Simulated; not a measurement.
System: chalcopyrite AgGaSe₂. Method: PBE-D3(BJ) (plane waves, PAW).

Numerical settings: plane-wave cutoff 520 eV, 8×8×8 k mesh, Fermi–Dirac smearing 0.01 eV, no spin polarisation, scalar-relativistic PAW data made under PBE.

Shape and atoms are relaxed at each volume.

The direct gap at Γ against volume; x = 100 ln(V/24.653 Å³). One gap is withheld.

```csv
V (Å³/atom),x,gap (eV)
23.667,-4.08,0.432
24.160,-2.02,0.375
24.653,0.00,0.321
25.146,1.98,0.272
25.639,3.92,?
```

### Question
Fit a straight line to the rows shown, give the volume deformation potential and predict the withheld gap.

### Answer
Means of the 4 rows: x̄ = -1.030, ȳ = 0.3500 eV. Σ(x − x̄)(y − ȳ) = -0.5395 and Σ(x − x̄)² = 20.404, so the slope is -0.0264 eV per unit of x, and dE_g/d ln V = -2.6 eV. At x = 3.92: 0.3500 + (-0.0264) × (3.92 − (-1.030)) = 0.219 eV. The run gives 0.226 eV, 0.007 eV above the line, as the curve bends the same way over all rows.

Measured, for comparison: band gap 1.83 eV (temperature not stated, no zero-point or thermal correction, direct or pseudo-direct at Γ; as tabulated in Ghosh et al. (2024), arXiv:2401.16805).

Spin–orbit coupling is not included.

Note: the bulk modulus comes from volumes at which shape and atoms were relaxed.

The program is a first-principles code.
